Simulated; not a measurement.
# CHN with CH2F2: structure and interaction energy, part 3 of 4

Gaussian basis. Earlier steps stand in the parts before.

## 15. CCSD(T)/def2-TZVPPD

The inputs:

ab/in.yaml

```yaml
crystal:
  periodic: [false, false, false]
  atoms:
    - {symbol: C, position_ang: [-0.064211, 0.061340, -2.176597]}
    - {symbol: N, position_ang: [0.891083, -0.566436, -2.100027]}
    - {symbol: H, position_ang: [-0.956639, 0.646920, -2.232625]}
    - {symbol: F, position_ang: [0.589054, 1.048580, 1.789858]}
    - {symbol: C, position_ang: [0.059667, -0.098569, 1.312175]}
    - {symbol: F, position_ang: [-1.084237, 0.207939, 0.645863]}
    - {symbol: H, position_ang: [0.761265, -0.551290, 0.608264]}
    - {symbol: H, position_ang: [-0.195981, -0.748383, 2.152989]}
basis:
  gaussian: {orbitals: "def2-TZVPPD.json"}
correlation: {method: ccsd_t}
```

a/in.yaml

```yaml
crystal:
  periodic: [false, false, false]
  atoms:
    - {symbol: C, position_ang: [-0.064211, 0.061340, -2.176597]}
    - {symbol: N, position_ang: [0.891083, -0.566436, -2.100027]}
    - {symbol: H, position_ang: [-0.956639, 0.646920, -2.232625]}
basis:
  gaussian:
    orbitals: "def2-TZVPPD.json"
    ghost_atoms:
      - {symbol: F, position_ang: [0.589054, 1.048580, 1.789858]}
      - {symbol: C, position_ang: [0.059667, -0.098569, 1.312175]}
      - {symbol: F, position_ang: [-1.084237, 0.207939, 0.645863]}
      - {symbol: H, position_ang: [0.761265, -0.551290, 0.608264]}
      - {symbol: H, position_ang: [-0.195981, -0.748383, 2.152989]}
correlation: {method: ccsd_t}
```

b/in.yaml

```yaml
crystal:
  periodic: [false, false, false]
  atoms:
    - {symbol: F, position_ang: [0.589054, 1.048580, 1.789858]}
    - {symbol: C, position_ang: [0.059667, -0.098569, 1.312175]}
    - {symbol: F, position_ang: [-1.084237, 0.207939, 0.645863]}
    - {symbol: H, position_ang: [0.761265, -0.551290, 0.608264]}
    - {symbol: H, position_ang: [-0.195981, -0.748383, 2.152989]}
basis:
  gaussian:
    orbitals: "def2-TZVPPD.json"
    ghost_atoms:
      - {symbol: C, position_ang: [-0.064211, 0.061340, -2.176597]}
      - {symbol: N, position_ang: [0.891083, -0.566436, -2.100027]}
      - {symbol: H, position_ang: [-0.956639, 0.646920, -2.232625]}
correlation: {method: ccsd_t}
```

The same command starts each run, in its folder.

The run is started by

```
$ dft run in.yaml --threads 4 --pin off --events-out ev --progress --plain --max-ram 9574MiB
```

ab printed (excerpt; [...] marks lines left out):

```text
Functional definition: HF
  name "HF"
  cite "Fock, Z. Phys. 61, 126 (1930) doi:10.1007/BF01340294"
  parent pbe
[...]
1481 factors; integrals over basis functions are off by at most 8.9e-4 eV
[...]
mean field -9004.92006939 eV, -330.9247087960 hartree, gradient 9.5e-7 eV, S^2 0.000000; 0 other end points of the search recorded, 0 dependent functions left out
5 core orbitals not correlated: weight in the atoms' cores, before any rotation towards them, 1.000 or more for the frozen orbitals, at most 0.000 for the correlated occupied ones
reference -9004.92006939 eV, -330.9247087960 hartree; 15, 15 occupied and 222, 222 virtual orbitals, 1481 factors
second order -27.75444625 eV of doubles, -0.00000000 eV of singles
cycle   1  -27.34947789 eV  change    4.0e-1 eV  update   1.2e-1
[...]
cycle   9  -28.18275832 eV  change   -2.4e-5 eV  update   1.4e-5
perturbative correction -1.06454673 eV, -0.0391213706 hartree
Total energy: -9034.16737443 eV, -331.9995274318 hartree
```

Log of a (excerpt; [...] marks lines left out):

```text
[... 4 set-up lines as earlier in the session ...]
[...]
1473 factors; integrals over basis functions are off by at most 8.9e-4 eV
[...]
mean field -2528.28310038 eV, -92.9126902071 hartree, gradient 1.5e-6 eV, S^2 0.000000; 0 other end points of the search recorded, 0 dependent functions left out
2 core orbitals not correlated: weight in the atoms' cores, before any rotation towards them, 1.000 or more for the frozen orbitals, at most 0.000 for the correlated occupied ones
reference -2528.28310038 eV, -92.9126902071 hartree; 5, 5 occupied and 235, 235 virtual orbitals, 1473 factors
second order -9.36339597 eV of doubles, -0.00000000 eV of singles
cycle   1  -9.10017929 eV  change    2.6e-1 eV  update   8.0e-2
[...]
cycle   9  -9.48704697 eV  change   -7.7e-6 eV  update   5.6e-6
perturbative correction -0.48240215 eV, -0.0177279521 hartree
Total energy: -2538.25254950 eV, -93.2790607049 hartree
```

b printed (excerpt; [...] marks lines left out):

```text
[... 4 set-up lines as earlier in the session ...]
[...]
1482 factors; integrals over basis functions are off by at most 9.1e-4 eV
[...]
mean field -6476.57281170 eV, -238.0096608513 hartree, gradient 1.2e-6 eV, S^2 0.000000; 0 other end points of the search recorded, 0 dependent functions left out
3 core orbitals not correlated: weight in the atoms' cores, before any rotation towards them, 1.000 or more for the frozen orbitals, at most 0.000 for the correlated occupied ones
reference -6476.57281170 eV, -238.0096608513 hartree; 10, 10 occupied and 229, 229 virtual orbitals, 1482 factors
second order -18.34398280 eV of doubles, -0.00000000 eV of singles
cycle   1  -18.20972538 eV  change    1.3e-1 eV  update   8.4e-2
[...]
cycle   9  -18.65826926 eV  change   -3.4e-6 eV  update   1.2e-5
perturbative correction -0.57488995 eV, -0.0211268160 hartree
Total energy: -6495.80597092 eV, -238.7164664157 hartree
```

Times: 2.9 min (ab), 32 s (a), 75 s (b) on 4 threads of Arm Neoverse V1, shared host; peak memory 5.2 GiB.

Interaction energy, ab − a − b: -2.51 kcal/mol.

## 16. MP2/def2-QZVPPD

Changes to ab/in.yaml since step 15:

```diff
@@ -12,3 +12,3 @@
 basis:
-  gaussian: {orbitals: "def2-TZVPPD.json"}
-correlation: {method: ccsd_t}
+  gaussian: {orbitals: "def2-QZVPPD.json"}
+correlation: {method: mp2}
```

Changes to a/in.yaml since step 15:

```diff
@@ -8,3 +8,3 @@
   gaussian:
-    orbitals: "def2-TZVPPD.json"
+    orbitals: "def2-QZVPPD.json"
     ghost_atoms:
@@ -15,2 +15,2 @@
       - {symbol: H, position_ang: [-0.195981, -0.748383, 2.152989]}
-correlation: {method: ccsd_t}
+correlation: {method: mp2}
```

Changes to b/in.yaml since step 15:

```diff
@@ -10,3 +10,3 @@
   gaussian:
-    orbitals: "def2-TZVPPD.json"
+    orbitals: "def2-QZVPPD.json"
     ghost_atoms:
@@ -15,2 +15,2 @@
       - {symbol: H, position_ang: [-0.956639, 0.646920, -2.232625]}
-correlation: {method: ccsd_t}
+correlation: {method: mp2}
```

One command serves all of them, each in its own folder.

The run is started by

```
$ dft run in.yaml --threads 4 --pin off --events-out ev --progress --plain --max-ram 9574MiB
```

Output in ab (excerpt; [...] marks lines left out):

```text
[... 4 set-up lines as earlier in the session ...]
[...]
2473 factors; integrals over basis functions are off by at most 8.5e-4 eV
[...]
mean field -9005.28366820 eV, -330.9380708059 hartree, gradient 2.2e-6 eV, S^2 0.000000; 0 other end points of the search recorded, 0 dependent functions left out
5 core orbitals not correlated: weight in the atoms' cores, before any rotation towards them, 1.000 or more for the frozen orbitals, at most 0.000 for the correlated occupied ones
reference -9005.28366820 eV, -330.9380708059 hartree; 15, 15 occupied and 400, 400 virtual orbitals, 2473 factors
second order -29.87747275 eV of doubles, -0.00000000 eV of singles
Total energy: -9035.16114095 eV, -332.0360476779 hartree
```

a printed (excerpt; [...] marks lines left out):

```text
[... 4 set-up lines as earlier in the session ...]
[...]
2465 factors; integrals over basis functions are off by at most 8.5e-4 eV
[...]
mean field -2528.38283812 eV, -92.9163555016 hartree, gradient 1.9e-6 eV, S^2 0.000000; 0 other end points of the search recorded, 0 dependent functions left out
2 core orbitals not correlated: weight in the atoms' cores, before any rotation towards them, 1.000 or more for the frozen orbitals, at most 0.000 for the correlated occupied ones
reference -2528.38283812 eV, -92.9163555016 hartree; 5, 5 occupied and 413, 413 virtual orbitals, 2465 factors
second order -9.94666639 eV of doubles, -0.00000000 eV of singles
Total energy: -2538.32950451 eV, -93.2818887493 hartree
```

Log of b (excerpt; [...] marks lines left out):

```text
[... 4 set-up lines as earlier in the session ...]
[...]
2473 factors; integrals over basis functions are off by at most 8.5e-4 eV
[...]
mean field -6476.83649811 eV, -238.0193511481 hartree, gradient 2.6e-6 eV, S^2 0.000000; 0 other end points of the search recorded, 0 dependent functions left out
3 core orbitals not correlated: weight in the atoms' cores, before any rotation towards them, 1.000 or more for the frozen orbitals, at most 0.000 for the correlated occupied ones
reference -6476.83649811 eV, -238.0193511481 hartree; 10, 10 occupied and 407, 407 virtual orbitals, 2473 factors
second order -19.87750038 eV of doubles, -0.00000000 eV of singles
Total energy: -6496.71399849 eV, -238.7498358134 hartree
```

Times: 28 s (ab), 19 s (a), 21 s (b) on 4 threads of Arm Neoverse V1, shared host; peak memory 2.1 GiB.

E(ab) − E(a) − E(b) = -2.71 kcal/mol.

## 17. Hartree-Fock/STO-3G

Changes to ab/in.yaml since step 16:

```diff
@@ -12,3 +12,3 @@
 basis:
-  gaussian: {orbitals: "def2-QZVPPD.json"}
-correlation: {method: mp2}
+  gaussian: {orbitals: STO-3G}
+hamiltonian: {xc: hf}
```

Changes to a/in.yaml since step 16:

```diff
@@ -8,3 +8,3 @@
   gaussian:
-    orbitals: "def2-QZVPPD.json"
+    orbitals: STO-3G
     ghost_atoms:
@@ -15,2 +15,2 @@
       - {symbol: H, position_ang: [-0.195981, -0.748383, 2.152989]}
-correlation: {method: mp2}
+hamiltonian: {xc: hf}
```

Changes to b/in.yaml since step 16:

```diff
@@ -10,3 +10,3 @@
   gaussian:
-    orbitals: "def2-QZVPPD.json"
+    orbitals: STO-3G
     ghost_atoms:
@@ -15,2 +15,2 @@
       - {symbol: H, position_ang: [-0.956639, 0.646920, -2.232625]}
-correlation: {method: mp2}
+hamiltonian: {xc: hf}
```

Each run has its own folder and the same command.

The run is started by

```
$ dft run in.yaml --threads 4 --pin off --events-out ev --progress --plain --max-ram 9574MiB
```

ab printed (excerpt; [...] marks lines left out):

```text
[... 4 set-up lines as earlier in the session ...]
[...]
396 factors; integrals over basis functions are off by at most 3.1e-5 eV
[...]
mean field -8879.09677348 eV, -326.3007879574 hartree, gradient 1.5e-5 eV, S^2 0.000000; 0 other end points of the search recorded, 0 dependent functions left out
reference -8879.09677348 eV, -326.3007879574 hartree; 20, 20 occupied and 8, 8 virtual orbitals, 396 factors
Total energy: -8879.09677348 eV, -326.3007879574 hartree
```

Output in a (excerpt; [...] marks lines left out):

```text
[... 4 set-up lines as earlier in the session ...]
[...]
312 factors; integrals over basis functions are off by at most 2.6e-3 eV
[...]
mean field -2494.61990485 eV, -91.6755905890 hartree, gradient 5.4e-5 eV, S^2 0.000000; 0 other end points of the search recorded, 0 dependent functions left out
reference -2494.61990485 eV, -91.6755905890 hartree; 7, 7 occupied and 21, 21 virtual orbitals, 312 factors
Total energy: -2494.61990485 eV, -91.6755905890 hartree
```

b printed (excerpt; [...] marks lines left out):

```text
[... 4 set-up lines as earlier in the session ...]
[...]
353 factors; integrals over basis functions are off by at most 1.7e-3 eV
[...]
mean field -6384.47123830 eV, -234.6249904576 hartree, gradient 1.8e-5 eV, S^2 0.000000; 0 other end points of the search recorded, 0 dependent functions left out
reference -6384.47123830 eV, -234.6249904576 hartree; 13, 13 occupied and 15, 15 virtual orbitals, 353 factors
Total energy: -6384.47123830 eV, -234.6249904576 hartree
```

Times: 0.1 s (ab), 0.1 s (a), 0.1 s (b) on 4 threads of Arm Neoverse V1, shared host.

Interaction energy, ab − a − b: -0.13 kcal/mol.

## 18. PBE-D4/STO-3G

Each input of step 17 (ab, a, b) changes in the same lines:

```diff
-hamiltonian: {xc: hf}
+hamiltonian: {xc: pbe, dispersion: d4}
```

One command serves all of them, each in its own folder.

The run is started by

```
$ dft run in.yaml --threads 4 --pin off --events-out ev --progress --plain --max-ram 9574MiB
```

ab printed (excerpt; [...] marks lines left out):

```text
[... 4 set-up lines as earlier in the session ...]
[...]
396 factors; integrals over basis functions are off by at most 3.1e-5 eV
[...]
mean field -8909.86020126 eV, -327.4313230763 hartree, gradient 7.7e-6 eV, S^2 0.000000; 0 other end points of the search recorded, 0 dependent functions left out
reference -8909.86021836 eV, -327.4313237047 hartree; 20, 20 occupied and 8, 8 virtual orbitals, 396 factors
Total energy: -8909.95044797 eV, -327.4346395816 hartree
```

Output in a (excerpt; [...] marks lines left out):

```text
[... 4 set-up lines as earlier in the session ...]
[...]
312 factors; integrals over basis functions are off by at most 2.6e-3 eV
[...]
mean field -2505.97552586 eV, -92.0929019641 hartree, gradient 5.6e-6 eV, S^2 0.000000; 0 other end points of the search recorded, 0 dependent functions left out
reference -2505.97553839 eV, -92.0929024244 hartree; 7, 7 occupied and 21, 21 virtual orbitals, 312 factors
Total energy: -2505.99406516 eV, -92.0935832707 hartree
```

Log of b (excerpt; [...] marks lines left out):

```text
[... 4 set-up lines as earlier in the session ...]
[...]
353 factors; integrals over basis functions are off by at most 1.7e-3 eV
[...]
mean field -6403.86314778 eV, -235.3376299865 hartree, gradient 9.4e-6 eV, S^2 0.000000; 0 other end points of the search recorded, 0 dependent functions left out
reference -6403.86316145 eV, -235.3376304889 hartree; 13, 13 occupied and 15, 15 virtual orbitals, 353 factors
Total energy: -6403.89981226 eV, -235.3389773814 hartree
```

They took 0.3 s (ab), 0.25 s (a), 0.25 s (b) on 4 threads of Arm Neoverse V1, shared host.

Interaction energy, ab − a − b: -1.30 kcal/mol.

## 19. B3LYP-D4/6-31G

Changes to ab/in.yaml since step 18:

```diff
@@ -12,3 +12,3 @@
 basis:
-  gaussian: {orbitals: STO-3G}
-hamiltonian: {xc: pbe, dispersion: d4}
+  gaussian: {orbitals: 6-31G}
+hamiltonian: {xc: {name: B3LYP}, dispersion: d4}
```

Changes to a/in.yaml since step 18:

```diff
@@ -8,3 +8,3 @@
   gaussian:
-    orbitals: STO-3G
+    orbitals: 6-31G
     ghost_atoms:
@@ -15,2 +15,2 @@
       - {symbol: H, position_ang: [-0.195981, -0.748383, 2.152989]}
-hamiltonian: {xc: pbe, dispersion: d4}
+hamiltonian: {xc: {name: B3LYP}, dispersion: d4}
```

Changes to b/in.yaml since step 18:

```diff
@@ -10,3 +10,3 @@
   gaussian:
-    orbitals: STO-3G
+    orbitals: 6-31G
     ghost_atoms:
@@ -15,2 +15,2 @@
       - {symbol: H, position_ang: [-0.956639, 0.646920, -2.232625]}
-hamiltonian: {xc: pbe, dispersion: d4}
+hamiltonian: {xc: {name: B3LYP}, dispersion: d4}
```

One command serves all of them, each in its own folder.

The run is started by

```
$ dft run in.yaml --threads 4 --pin off --events-out ev --progress --plain --max-ram 9574MiB
```

ab printed (excerpt; [...] marks lines left out):

```text
[... 6 set-up lines as earlier in the session ...]
[...]
632 factors; integrals over basis functions are off by at most 2.2e-4 eV
[...]
mean field -9042.70060731 eV, -332.3131179559 hartree, gradient 5.0e-6 eV, S^2 0.000000; 0 other end points of the search recorded, 0 dependent functions left out
reference -9042.70077464 eV, -332.3131241055 hartree; 20, 20 occupied and 31, 31 virtual orbitals, 632 factors
Total energy: -9042.84170703 eV, -332.3183032750 hartree
```

Output in a (excerpt; [...] marks lines left out):

```text
[... 6 set-up lines as earlier in the session ...]
[...]
548 factors; integrals over basis functions are off by at most 8.8e-4 eV
[...]
a density is far from that of the atoms, so the factors are made again for it
571 factors; integrals over basis functions are off by at most 8.8e-4 eV
[...]
mean field -2541.32676699 eV, -93.3920361138 hartree, gradient 9.2e-6 eV, S^2 0.000000; 0 other end points of the search recorded, 0 dependent functions left out
reference -2541.32690934 eV, -93.3920413451 hartree; 7, 7 occupied and 44, 44 virtual orbitals, 571 factors
Total energy: -2541.35693074 eV, -93.3931446109 hartree
```

b printed (excerpt; [...] marks lines left out):

```text
[... 6 set-up lines as earlier in the session ...]
[...]
542 factors; integrals over basis functions are off by at most 1.1e-3 eV
[...]
mean field -6501.30282995 eV, -238.9184722594 hartree, gradient 2.2e-5 eV, S^2 0.000000; 0 other end points of the search recorded, 0 dependent functions left out
reference -6501.30297026 eV, -238.9184774155 hartree; 13, 13 occupied and 38, 38 virtual orbitals, 542 factors
Total energy: -6501.36169123 eV, -238.9206353716 hartree
```

Wall times: 0.55 s (ab), 0.55 s (a), 0.4 s (b) on 4 threads of Arm Neoverse V1, shared host.

Interaction energy, ab − a − b: -2.84 kcal/mol.

## 20. SPW92/def2-SVP

Changes to ab/in.yaml since step 19:

```diff
@@ -12,3 +12,3 @@
 basis:
-  gaussian: {orbitals: 6-31G}
-hamiltonian: {xc: {name: B3LYP}, dispersion: d4}
+  gaussian: {orbitals: def2-SVP}
+hamiltonian: {xc: lda}
```

Changes to a/in.yaml since step 19:

```diff
@@ -8,3 +8,3 @@
   gaussian:
-    orbitals: 6-31G
+    orbitals: def2-SVP
     ghost_atoms:
@@ -15,2 +15,2 @@
       - {symbol: H, position_ang: [-0.195981, -0.748383, 2.152989]}
-hamiltonian: {xc: {name: B3LYP}, dispersion: d4}
+hamiltonian: {xc: lda}
```

Changes to b/in.yaml since step 19:

```diff
@@ -10,3 +10,3 @@
   gaussian:
-    orbitals: 6-31G
+    orbitals: def2-SVP
     ghost_atoms:
@@ -15,2 +15,2 @@
       - {symbol: H, position_ang: [-0.956639, 0.646920, -2.232625]}
-hamiltonian: {xc: {name: B3LYP}, dispersion: d4}
+hamiltonian: {xc: lda}
```

Each run has its own folder and the same command.

The run is started by

```
$ dft run in.yaml --threads 4 --pin off --events-out ev --progress --plain --max-ram 9574MiB
```

Log of ab (excerpt; [...] marks lines left out):

```text
Functional definition: SPW92
  name "SPW92"
  cite "Dirac, Proc. Camb. Phil. Soc. 26, 376 (1930) doi:10.1017/S0305004100016108"
  cite "Slater, Phys. Rev. 81, 385 (1951) doi:10.1103/PhysRev.81.385"
  cite "Perdew & Wang, Phys. Rev. B 45, 13244 (1992) doi:10.1103/PhysRevB.45.13244"
[...]
958 factors; their error is unknown
[...]
mean field -8971.61092922 eV, -329.7006204725 hartree, gradient 2.9e-5 eV, S^2 0.000000; 0 other end points of the search recorded, 0 dependent functions left out
reference -8971.61095280 eV, -329.7006213390 hartree; 20, 20 occupied and 65, 65 virtual orbitals, 958 factors
Total energy: -8971.61095280 eV, -329.7006213390 hartree
```

a printed (excerpt; [...] marks lines left out):

```text
[... 5 set-up lines as earlier in the session ...]
[...]
786 factors; their error is unknown
[...]
mean field -2518.07443804 eV, -92.5375287860 hartree, gradient 9.9e-6 eV, S^2 0.000000; 0 other end points of the search recorded, 0 dependent functions left out
reference -2518.07445941 eV, -92.5375295710 hartree; 7, 7 occupied and 78, 78 virtual orbitals, 786 factors
Total energy: -2518.07445941 eV, -92.5375295710 hartree
```

b printed (excerpt; [...] marks lines left out):

```text
[... 5 set-up lines as earlier in the session ...]
[...]
819 factors; their error is unknown
[...]
mean field -6453.38823261 eV, -237.1576432849 hartree, gradient 6.5e-5 eV, S^2 0.000000; 0 other end points of the search recorded, 0 dependent functions left out
reference -6453.38825570 eV, -237.1576441335 hartree; 13, 13 occupied and 72, 72 virtual orbitals, 819 factors
Total energy: -6453.38825570 eV, -237.1576441335 hartree
```

Times: 0.35 s (ab), 0.25 s (a), 0.3 s (b) on 4 threads of Arm Neoverse V1, shared host.

Interaction energy, ab − a − b: -3.42 kcal/mol.

## 21. PBE-D4/def2-SVP

The same edit goes into each in.yaml of step 20 (ab, a, b):

```diff
-hamiltonian: {xc: lda}
+hamiltonian: {xc: pbe, dispersion: d4}
```

The same command starts each run, in its folder.

The run is started by

```
$ dft run in.yaml --threads 4 --pin off --events-out ev --progress --plain --max-ram 9574MiB
```

ab printed (excerpt; [...] marks lines left out):

```text
[... 4 set-up lines as earlier in the session ...]
[...]
958 factors; their error is unknown
[...]
mean field -9028.66583840 eV, -331.7973497116 hartree, gradient 3.0e-5 eV, S^2 0.000000; 0 other end points of the search recorded, 0 dependent functions left out
reference -9028.66586364 eV, -331.7973506392 hartree; 20, 20 occupied and 65, 65 virtual orbitals, 958 factors
Total energy: -9028.75609325 eV, -331.8006665162 hartree
```

Output in a (excerpt; [...] marks lines left out):

```text
[... 4 set-up lines as earlier in the session ...]
[...]
786 factors; their error is unknown
[...]
mean field -2537.11912592 eV, -93.2374081565 hartree, gradient 6.4e-5 eV, S^2 0.000000; 0 other end points of the search recorded, 0 dependent functions left out
reference -2537.11914871 eV, -93.2374089941 hartree; 7, 7 occupied and 78, 78 virtual orbitals, 786 factors
Total energy: -2537.13767548 eV, -93.2380898403 hartree
```

b printed (excerpt; [...] marks lines left out):

```text
[... 4 set-up lines as earlier in the session ...]
[...]
819 factors; their error is unknown
[...]
mean field -6491.47354214 eV, -238.5572525949 hartree, gradient 4.3e-5 eV, S^2 0.000000; 0 other end points of the search recorded, 0 dependent functions left out
reference -6491.47356673 eV, -238.5572534985 hartree; 13, 13 occupied and 72, 72 virtual orbitals, 819 factors
Total energy: -6491.51021754 eV, -238.5586003910 hartree
```

Times: 0.5 s (ab), 0.35 s (a), 0.45 s (b) on 4 threads of Arm Neoverse V1, shared host.

Interaction energy, ab − a − b: -2.50 kcal/mol.

(Part 3 of 4 ends here.)
